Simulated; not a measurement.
In the unnamed program at the PBE level (PAW), CdS in the zinc blende structure (F-43m) relaxes to a = 5.927 Å. S has 4 nearest neighbours from 2.57 Å (tetrahedral); Cd has 4 nearest neighbours from 2.57 Å (tetrahedral). Against the elements it lies at -658 meV/atom, with no fitted shifts.

The Kohn–Sham gap is 1.04 eV (direct). The valence maximum lies at Γ and the conduction minimum at Γ. The screened hybrid HSE06 puts the gap at 2.04 eV. Gap from PBE with spin–orbit coupling: 1.02 eV. Electrons at the band edge weigh 0.12 mₑ (isotropic).

An equation-of-state fit gives a bulk modulus of 53.4 GPa. The relaxed-ion elastic constants in GPa are C11 = 66.6, C12 = 46.9, C44 = 25.8. The elastic constants imply a Debye temperature near 220 K. Perturbation theory gives ε∞ = 6.24. Letting the ions move raises it to ε0 = 10.3. Born charges are S -2.23, Cd +2.23 e. The phonon dispersion is stable (no imaginary branch). Without the LO–TO term the highest mode at Γ lies at 216 cm⁻¹. Bader charges are S -0.86, Cd +0.86 e.

Measured, for comparison: gap (eV) 2.48 [0 K or low temperature; 4 K; as given in arXiv:1206.3780] against 1.04 (1.02 with spin–orbit coupling); HSE06 2.04; a (Å) 5.832 [room temperature; as given in arXiv:1206.3780] against 5.927. The calculation is for a static lattice.

Symmetry was held in the PBE relaxation. The references are the lowest solids computed at this level, not always the standard phases. Scalar-relativistic: spin–orbit coupling is off unless named, which matters more the heavier the elements.

Potentials: the later of the program's two PAW sets.
